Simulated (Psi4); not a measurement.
# BLYP/aug-cc-pVDZ run of C3H4 (cyclopropene)

What is the vertical electron affinity of C3H4 (cyclopropene) at BLYP/aug-cc-pVDZ? 

The results are computed with Psi4 1.11.

4 further runs of the same task are left out: 4 set aside as unsound or not needed.

**Measured values to compare with.**

From NIST CCCBDB, for the gas: dipole moment 0.45 D.

How close the calculation comes is told below.

## 1. Starting point

C3H4 has 7 atoms, charge 0, and is taken as a singlet. SMILES: `C1=CC1`. Geometry: relaxed at PBE0-D4/def2-TZVP.

Bond lengths: C1–C2 1.287 Å, C1–C3 1.498 Å, C2–C3 1.498 Å, C1–H4 1.076 Å, C2–H5 1.076 Å, C3–H6 1.091 Å, C3–H7 1.091 Å. Some angles: C1–C2–C3 64.6°, C2–C1–C3 64.6°, C1–C3–C2 50.9°, C1–C2–H5 149.8°, C3–C2–H5 145.6°, C2–C1–H4 149.8°, C3–C1–H4 145.6°, C1–C3–H6 119.6°, C1–C3–H7 119.6°, C2–C3–H6 119.6°.

## 2. Energy and gradient at BLYP/aug-cc-pVDZ

The input, c3h4.json:

```json
{
 "schema_name": "qcschema_input",
 "schema_version": 1,
 "molecule": {
  "schema_name": "qcschema_molecule",
  "schema_version": 2,
  "symbols": ["C", "C", "C", "H", "H", "H", "H"],
  "geometry": [-1.42124412, -0.46965363, -0.71180314, 0.40623443, 1.05529866, -1.21180577, 0.64458558, -0.371917, 1.22159456, -3.20325586, -1.30678341, -1.22280398, 1.26736372, 2.42376273, -2.4460048, 0.32208492, 0.6009707, 3.00946444, 1.98423133, -1.93167804, 1.3613398],
  "molecular_charge": 0,
  "molecular_multiplicity": 1,
  "fix_symmetry": "c1"
 },
 "driver": "gradient",
 "model": {
  "method": "blyp",
  "basis": "aug-cc-pVDZ"
 },
 "keywords": {
  "puream": true,
  "e_convergence": 1e-09,
  "d_convergence": 1e-08,
  "scf_type": "pk",
  "dft_radial_points": 99,
  "dft_spherical_points": 590,
  "scf_properties": ["DIPOLE", "LOWDIN_CHARGES", "MULLIKEN_CHARGES"]
 }
}
```

Started as:

```bash
$ psi4 --qcschema c3h4.json -n 1 --memory 1600MB
```

stdout, cut to the lines that bear on the results:

```text
[...]
  Running in c1 symmetry.
[...]
  Nuclear repulsion =   64.112493733963035
[...]
  Multiplicity = 1
[...]
  Nalpha       = 11
  Nbeta        = 11
[...]
    Number of basis functions: 105
[...]
   @RKS iter   1:  -116.05369394149757    6.65645e-02   8.85354e-03 DIIS/ADIIS
[...]
   @RKS iter  11:  -116.56881789076037   -9.94760e-12   2.42717e-09 DIIS
[...]
    Orbital Energies [Eh]
    ---------------------
    Doubly Occupied:
       1A     -9.939125     2A     -9.938161     3A     -9.933233
       4A     -0.795505     5A     -0.534259     6A     -0.504741
       7A     -0.451782     8A     -0.386700     9A     -0.304832
      10A     -0.257657    11A     -0.218668
[...]
  @RKS Final Energy:  -116.56881789076037
   => Energetics <=
    Nuclear Repulsion Energy =             64.1124937339630350
    One-Electron Energy =                -282.1215511171492949
    Two-Electron Energy =                 119.1072456712048790
    DFT Exchange-Correlation Energy =     -17.6670061787790047
    Empirical Dispersion Energy =           0.0000000000000000
    VV10 Nonlocal Energy =                  0.0000000000000000
    Total Energy =                       -116.5688178907603714
[...]
 Multipole Moments:
 ------------------------------------------------------------------------------------
     Multipole            Electronic (a.u.)      Nuclear  (a.u.)        Total (a.u.)
 ------------------------------------------------------------------------------------
 L = 1.  Multiply by 2.5417464519 to convert [e a0] to [Debye]
 Dipole X            :         -0.4704128            0.3856001           -0.0848128
 Dipole Y            :          0.2714213           -0.2224843            0.0489370
 Dipole Z            :         -0.8914962            0.7307669           -0.1607294
 Magnitude           :                                                    0.1882073
[...]
  Mulliken Charges: (a.u.)
   Center  Symbol    Alpha    Beta     Spin     Total
       1     C     2.68656  2.68656  0.00000  0.62688
       2     C     2.68656  2.68656  0.00000  0.62688
       3     C     2.38409  2.38409  0.00000  1.23181
       4     H     0.79714  0.79714  0.00000 -0.59427
       5     H     0.79713  0.79713  0.00000 -0.59427
       6     H     0.82426  0.82426  0.00000 -0.64853
       7     H     0.82426  0.82426  0.00000 -0.64851
   Total alpha = 11.00000, Total beta = 11.00000, Total charge =  0.00000
  Lowdin Charges: (a.u.)
[...]
  -Total Gradient:
     Atom            X                  Y                   Z
    ------   -----------------  -----------------  -----------------
       1        0.023504355906     0.014218899848     0.001849374747
       2       -0.015866187202    -0.018627198180     0.012626984191
       3       -0.007009642526     0.004045959895    -0.013279984844
       4        0.008589086295     0.003968930801     0.002562972268
       5       -0.004058250938    -0.006582633228     0.006023030065
       6        0.000948892176    -0.003881642671    -0.008388153067
       7       -0.006107865340     0.006857459285    -0.001393487028
[...]
```

The result, in JSON:

```text
{
 "driver": "gradient",
 "model": {
  "method": "blyp",
  "basis": "aug-cc-pVDZ"
 },
 "success": true,
 "return_result": [0.023504355905811958, 0.014218899847852406, 0.0018493747473878608, -0.01586618720207117, -0.01862719818009262, 0.01262698419102476, -0.007009642526262447, 0.004045959894734177, -0.0132799848438881, 0.008589086295448273, 0.0039689308014187324, 0.0025629722678971456, -0.0040582509376328735, -0.006582633228408241, 0.006023030064508175, 0.0009488921764469957, -0.0038816426710321372, -0.008388153067352438, -0.0061078653402953514, 0.006857459284683884, -0.001393487027549347],
 "properties": {
  "calcinfo_nbasis": 105,
  "calcinfo_nmo": 105,
  "calcinfo_nalpha": 11,
  "calcinfo_nbeta": 11,
  "calcinfo_natom": 7,
  "nuclear_repulsion_energy": 64.11249373396303,
  "return_energy": -116.56881789076037,
  "return_gradient": [0.023504355905811958, 0.014218899847852406, 0.0018493747473878608, -0.01586618720207117, -0.01862719818009262, 0.01262698419102476, -0.007009642526262447, 0.004045959894734177, -0.0132799848438881, 0.008589086295448273, 0.0039689308014187324, 0.0025629722678971456, -0.0040582509376328735, -0.006582633228408241, 0.006023030064508175, 0.0009488921764469957, -0.0038816426710321372, -0.008388153067352438, -0.0061078653402953514, 0.006857459284683884, -0.001393487027549347],
  "scf_one_electron_energy": -282.1215511171493,
  "scf_two_electron_energy": 119.10724567120488,
  "scf_xc_energy": -17.667006178779005,
  "scf_dipole_moment": [-0.08481277514667507, 0.048937024121677664, -0.16072937041419344],
  "scf_total_energy": -116.56881789076037,
  "scf_total_gradient": [0.023504355905811958, 0.014218899847852406, 0.0018493747473878608, -0.01586618720207117, -0.01862719818009262, 0.01262698419102476, -0.007009642526262447, 0.004045959894734177, -0.0132799848438881, 0.008589086295448273, 0.0039689308014187324, 0.0025629722678971456, -0.0040582509376328735, -0.006582633228408241, 0.006023030064508175, 0.0009488921764469957, -0.0038816426710321372, -0.008388153067352438, -0.0061078653402953514, 0.006857459284683884, -0.001393487027549347],
  "scf_iterations": 11
 }
}
```

Wall time 30 s (1 thread of AMD EPYC 7R43 (Zen 3), shared host); peak memory 0.67 GiB.

## 3. The doublet anion: the energy at UBLYP/aug-cc-pVDZ

The input, calc.in:

```
memory 1600 mb

molecule mol {
  -1 2
  C     -0.752090    -0.248530    -0.376670
  C      0.214970     0.558440    -0.641260
  C      0.341100    -0.196810     0.646440
  H     -1.695090    -0.691520    -0.647080
  H      0.670660     1.282600    -1.294370
  H      0.170440     0.318020     1.592540
  H      1.050010    -1.022200     0.720390
  symmetry c1
  no_reorient
  no_com
}

set {
  basis                aug-cc-pVDZ
  reference            uks
  puream               true
  e_convergence        1e-09
  d_convergence        1e-08
  scf_type             pk
  dft_radial_points    99
  dft_spherical_points 590
  maxiter              100
}

E, wfn = energy("blyp", return_wfn=True)
oeprop(wfn, "LOWDIN_CHARGES", "QUADRUPOLE", "MULLIKEN_CHARGES")
print_variables()
```

Started as:

```bash
$ psi4 calc.in calc.out -n 1
```

calc.out, cut to the lines that bear on the results:

```text
[...]
  Running in c1 symmetry.
[...]
  Nuclear repulsion =   64.112493711741237
[...]
  Multiplicity = 2
[...]
  Nalpha       = 12
  Nbeta        = 11
[...]
    Number of basis functions: 105
[...]
   @UKS iter   1:  -115.55901406125160    5.61244e-01   1.15333e-02 DIIS/ADIIS
[...]
   @UKS iter  16:  -116.54126841087891   -7.34701e-11   6.44473e-09 DIIS
[...]
   @S^2 Observed:                7.500290731E-01
[...]
  @UKS Final Energy:  -116.54126841087891
   => Energetics <=
    Nuclear Repulsion Energy =             64.1124937117412372
    One-Electron Energy =                -284.8801664623624674
    Two-Electron Energy =                 121.9628936131590820
    DFT Exchange-Correlation Energy =     -17.7364892734167832
    Empirical Dispersion Energy =           0.0000000000000000
    VV10 Nonlocal Energy =                  0.0000000000000000
    Total Energy =                       -116.5412684108789136
[...]
 Multipole Moments:
 ------------------------------------------------------------------------------------
     Multipole            Electronic (a.u.)      Nuclear  (a.u.)        Total (a.u.)
 ------------------------------------------------------------------------------------
 L = 1.  Multiply by 2.5417464519 to convert [e a0] to [Debye]
 Dipole X            :          2.6792653           -1.8521206            0.8271447
 Dipole Y            :         -1.5458878            1.0686401           -0.4772477
 Dipole Z            :          5.0776367           -3.5100907            1.5675460
 Magnitude           :                                                    1.8355202
 L = 2.  Multiply by 1.3450342976 to convert [e a0^2] to [Debye ang]
 Quadrupole XX       :        -72.4882653           31.5106826          -40.9775828
 Quadrupole XY       :        -12.9071676            8.7571707           -4.1499969
[...]
  Mulliken Charges: (a.u.)
   Center  Symbol    Alpha    Beta     Spin     Total
       1     C     2.28952  2.67725 -0.38773  1.03322
       2     C     2.28950  2.67725 -0.38776  1.03325
       3     C     0.80167  2.37297 -1.57130  2.82536
       4     H     2.39520  0.80171  1.59349 -2.19690
       5     H     2.39519  0.80170  1.59348 -2.19689
       6     H     0.91447  0.83456  0.07991 -0.74903
       7     H     0.91446  0.83455  0.07990 -0.74901
   Total alpha = 12.00000, Total beta = 11.00000, Total charge = -1.00000
  Lowdin Charges: (a.u.)
[...]
```

Wall time 50 s (1 thread of AMD EPYC 7R43 (Zen 3), shared host); peak memory 0.69 GiB.

## 4. Summary of results

Level: BLYP/aug-cc-pVDZ.

```
                                         quantity          value
                       singlet C3H4: total energy  -116.56882 Eh
                      singlet C3H4: dipole moment         0.48 D
                        singlet C3H4: HOMO energy       -5.95 eV
                        singlet C3H4: LUMO energy       -0.94 eV
                      singlet C3H4: HOMO–LUMO gap        5.01 eV
           singlet C3H4: largest force on an atom     1.416 eV/Å
                      doublet anion: total energy  -116.54127 Eh
doublet anion: HOMO energy (highest over α and β)        1.88 eV
 doublet anion: LUMO energy (lowest over α and β)        2.04 eV
                              doublet anion: ⟨S²⟩          0.750
vertical electron affinity (to the doublet anion)      -0.750 eV
```

What this shows: The anion lies 0.75 eV (17.3 kcal/mol) above the neutral: the electron isn't bound at this level, and such a value depends on the basis. The largest force (singlet C3H4) is 1.42 eV/Å: the shape isn't a stationary point for this species at this level. Mulliken charges (singlet C3H4) run from -0.65 on H6 to +1.23 on C3; in a basis this large or diffuse they mean little. At BLYP/aug-cc-pVDZ: Experiment gives 0.45 D for the dipole moment (NIST CCCBDB), so the computed value is 0.03 D (6 %) too high. The HOMO (doublet anion) lies at positive energy, 1.88 eV, as semi-local functionals often give for anions; only total energies tell whether the electron is bound.
